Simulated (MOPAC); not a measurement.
Input for MOPAC: PM6 on S2, 2S+1 = 3, a spin state set in the input, which need not be the lowest, a point of a bond scan (R = 1.894 Å).

```
PM6 1SCF PRECISE CHARGE=0 UHF MS=1 THREADS=1
S2

S      0.00000000 1     0.00000000 1     0.00000000 1
S      0.00000000 1     0.00000000 1     1.89400200 1
```

Program output:

```
*******************************************************************************
 **                                                                           **
 **                              MOPAC v23.2.5                                **
 **                                                                           **
 *******************************************************************************
 ** MOPAC's Digital Object Identifier: https://doi.org/10.5281/zenodo.6511958 **
 **                                                                           **
 ** Please cite the open-source release paper for use of this MOPAC version:  **
 ** J. E. Moussa and J. J. P. Stewart (2026)                                  **
 ** MOPAC: An open-source semiempirical molecular orbital program             **
 ** J. Open Source Softw., 11(119), 8025, https://doi.org/10.21105/joss.08025 **
 *******************************************************************************

                              PM6 CALCULATION RESULTS

 *******************************************************************************
 *  PM6        - The PM6 Hamiltonian to be used
 *  UHF        - UNRESTRICTED HARTREE-FOCK CALCULATION
 *
 *
 *
 *                 CHARGE ON SYSTEM = 0
 *
 *
 *
 *  MS=        - IN MECI, MAGNETIC COMPONENT OF SPIN =  1.0
 *  PRECISE    - TIGHTER CRITERIA TO BE USED
 *  1SCF       - DO 1 SCF AND THEN STOP
 *  THREADS=1  - MULTI-THREADING NOT USED
 *  T=         - A TIME OF 172800.0 SECONDS REQUESTED
 *  DUMP=N     - RESTART FILE WRITTEN EVERY 7200.0 SECONDS REQUESTED
 *******************************************************************************
PM6 1SCF PRECISE CHARGE=0 UHF MS=1 THREADS=1
 S2

   ATOM   CHEMICAL          X               Y               Z
  NUMBER   SYMBOL      (ANGSTROMS)     (ANGSTROMS)     (ANGSTROMS)

     1       S          0.00000000  *   0.00000000  *   0.00000000  *
     2       S          0.00000000  *   0.00000000  *   1.89400200  *



          CARTESIAN COORDINATES

    NO.       ATOM           X           Y           Z

     1         S          0.0000      0.0000      0.0000
     2         S          0.0000      0.0000      1.8940

 General Reference for PM6:
 "Optimization of Parameters for Semiempirical Methods V: Modification of NDDO Approximations
 and Application to 70 Elements", J. J. P. Stewart, J. Mol. Mod., 13, 1173-1213 (2007)
 URL: https://link.springer.com/article/10.1007/s00894-007-0233-4

           Empirical Formula: S2  =     2 atoms



      MOLECULAR POINT GROUP   :   D*h


          UHF CALCULATION, NO. OF ALPHA ELECTRONS =    7
                           NO. OF BETA  ELECTRONS =    5

 -------------------------------------------------------------------------------
 PM6 1SCF PRECISE CHARGE=0 UHF MS=1 THREADS=1
 S2



     1SCF WAS SPECIFIED, SO BFGS WAS NOT USED
     SCF FIELD WAS ACHIEVED


                              PM6 CALCULATION
                                                       MOPAC v23.2.5 Linux




          FINAL HEAT OF FORMATION =         33.97768 KCAL/MOL =     142.16260 KJ/MOL


          COSMO AREA              =         84.10 SQUARE ANGSTROMS
          COSMO VOLUME            =         68.61 CUBIC ANGSTROMS

          IONIZATION POTENTIAL    =          9.338205 EV
          ALPHA SOMO LUMO (EV)    =         -9.338 -1.572
          BETA  SOMO LUMO (EV)    =        -10.772 -2.097
          NO. OF ALPHA ELECTRONS  =          7
          NO. OF BETA  ELECTRONS  =          5
          MOLECULAR WEIGHT        =         64.1200         POINT GROUP:  D*h

          MOLECULAR DIMENSIONS (Angstroms)

            Atom       Atom       Distance
            S     2    S     1     1.89400
            S     2    S     1     0.00000
            S     1    S     2     0.00000


          SCF CALCULATIONS        =          1





   ATOM   CHEMICAL          X               Y               Z
  NUMBER   SYMBOL      (ANGSTROMS)     (ANGSTROMS)     (ANGSTROMS)

     1       S          0.00000000  *   0.00000000  *   0.00000000  *
     2       S          0.00000000  *   0.00000000  *   1.89400200  *

                             CARTESIAN COORDINATES

   1    S        0.000000000     0.000000000     0.000000000
   2    S        0.000000000     0.000000000     1.894002000


           Empirical Formula: S2  =     2 atoms



      MOLECULAR POINT GROUP   :   D*h


          ALPHA EIGENVALUES
 -33.04979 -24.81239 -12.21134 -12.12049 -12.12049  -9.33821  -9.33821  -1.57226
   0.44761   0.63385   0.63385   1.37565   1.37565   1.49521   1.49521   1.73849
   1.73849   2.32433


           BETA EIGENVALUES
 -28.99412 -19.52091 -11.35687 -10.77233 -10.77233  -2.09688  -2.09688  -0.74085
   0.38037   0.54755   0.54755   1.40722   1.40722   1.45640   1.45640   1.61579
   1.61579   2.43948


              NET ATOMIC CHARGES AND DIPOLE CONTRIBUTIONS

  ATOM NO.   TYPE          CHARGE      No. of ELECS.   s-Pop       p-Pop       d-Pop
    1          S          -0.000000        6.0000     1.96491     3.90096     0.13413
    2          S           0.000000        6.0000     1.96491     3.90096     0.13413
 DIPOLE           X         Y         Z       TOTAL
 POINT-CHG.     0.000     0.000     0.000     0.000
 HYBRID         0.000    -0.000    -0.000     0.000
 SUM            0.000    -0.000     0.000     0.000


          ATOMIC ORBITAL ELECTRON POPULATIONS

     Atom    s        px        py        pz      x^2-y^2     xz        z^2       yz        xy
    1  S   1.96491   1.45667   1.45667   0.98763   0.00000   0.04333   0.04746   0.04333   0.00000
    2  S   1.96491   1.45667   1.45667   0.98763   0.00000   0.04333   0.04746   0.04333   0.00000


                    (SZ)    =    1.000000
                    (S**2)  =    2.064791


          ATOMIC ORBITAL SPIN POPULATIONS

    Atom   Total    s     px     py     pz   x^2-y^2  xz     z^2    yz     xy
         Atomic
    1  S  1.0000  0.013  0.512  0.512 -0.010 -0.000 -0.012 -0.003 -0.012  0.000
    2  S  1.0000  0.013  0.512  0.512 -0.010 -0.000 -0.012 -0.003 -0.012  0.000

 **********************
 *                    *
 * JOB ENDED NORMALLY *
 *                    *
 **********************




 == MOPAC DONE ==
```

The run finished.

Cost: very roughly 0.020 core-seconds.
